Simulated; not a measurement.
## Data sheet: CuCl (DFT)

CuCl:
```xyz
2
Lattice="0.0000 2.6450 2.6450 2.6450 0.0000 2.6450 2.6450 2.6450 0.0000" Properties=species:S:1:pos:R:3 pbc="T T T"
Cu     0.0000     0.0000     0.0000
Cl     3.9674     3.9674     3.9674
```

Space group F-43m (No. 216), zinc blende; conventional cell a = b = c = 5.2899 Å, α = β = γ = 90.00°.

Method: the unnamed program at the PBEsol level (PAW). The cell and atoms are relaxed at this level. Other levels are named where they apply.

Cell and energy:

| Quantity | Result |
|---|---|
| Volume per atom | 18.50 Å³ |
| Density | 4.44 g/cm³ |
| Formation energy from the elements (no fitted shifts) | -0.37 eV/atom |

Electronic structure:

| Property | Result |
|---|---|
| Band gap | 0.55 eV (direct) |
| Valence-band maximum | at Γ |
| Conduction-band minimum | at Γ |
| Electron effective mass | 0.20 mₑ (isotropic) |
| Hole effective mass, band 1 of 3 at the edge | 1.3 along [100], 5.8 along [110], 2.7 along [111] (mₑ) |
| Hole effective mass, band 2 of 3 at the edge | 1.3 along [100], 1.3 along [110], 2.7 along [111] (mₑ) |
| Hole effective mass, band 3 of 3 at the edge | 0.34 along [100], 0.28 along [110], 0.27 along [111] (mₑ) |
| HSE06 gap on the PBEsol cell | 2.45 eV |

Mechanics:

| Item | Result |
|---|---|
| Bulk modulus (Birch–Murnaghan fit) | 62.9 GPa |
| Pressure derivative B′ | 5.1 |
| Elastic constants (relaxed ions, GPa) | C11 = 71.3, C12 = 58.7, C44 = 15.9 |
| Mechanical stability | stable (all eigenvalues of C positive) |
| Hill bulk and shear moduli | 62.9 and 11.0 GPa |
| Young's modulus | 31.1 GPa |
| Poisson's ratio | 0.42 |
| Debye temperature from the elastic constants | 201 K |
| Piezoelectric stress constants (proper, relaxed ions, C/m²) | e14 = e25 = e36 = -0.43 |

Dielectric response:

| Quantity | Result |
|---|---|
| Electronic dielectric constant ε∞ (DFPT) | 5.59 |
| Born charges (a third of the trace) | Cu +1.05, Cl -1.05 e |
| Largest static χ(2) component | 250 pm/V |

Measured values beside these (the calculation is for a static lattice, so differences also hold thermal and zero-point effects unless the basis says static lattice):

```tsv
quantity	measured	PBEsol	basis and source
gap (eV)	3.39	0.55; HSE06 2.45	0 K or low temperature; 2 K; as given in arXiv:1206.3780
a (Å)	5.409	5.290	0 K or low temperature; extrapolated to low temperature; as given in arXiv:1206.3780
B₀ (GPa)	38.1	62.9	temperature not stated; as given in Abhijith M. Gopakumar, M. K. Gupta, R. Mittal et al., Physical Chemistry Chemical Physics (2017), arXiv:1612.07068
ε∞	3.61	5.59	room temperature; as given in Albert Feldman, Deane Horowitz, Journal of the Optical Society of America (1969), doi:10.1364/josa.59.001406
ΔH_f (eV/atom)	-0.71	-0.37	room temperature; 298 K; as given in CRC Handbook of Chemistry and Physics, Standard Thermodynamic Properties of Chemical Substances
```

The PBEsol relaxation kept the symmetry of its start. No spin polarisation was allowed. Signs of piezoelectric constants follow the polarity of the cell as given. The references are the lowest solids computed at this level, not always the standard phases (solids in place of the gases).

Potentials: the earlier of the program's two PAW sets. The files were generated under PBE; for other functionals the program regenerates the frozen cores, and for LDA and PBEsol the local potential too.
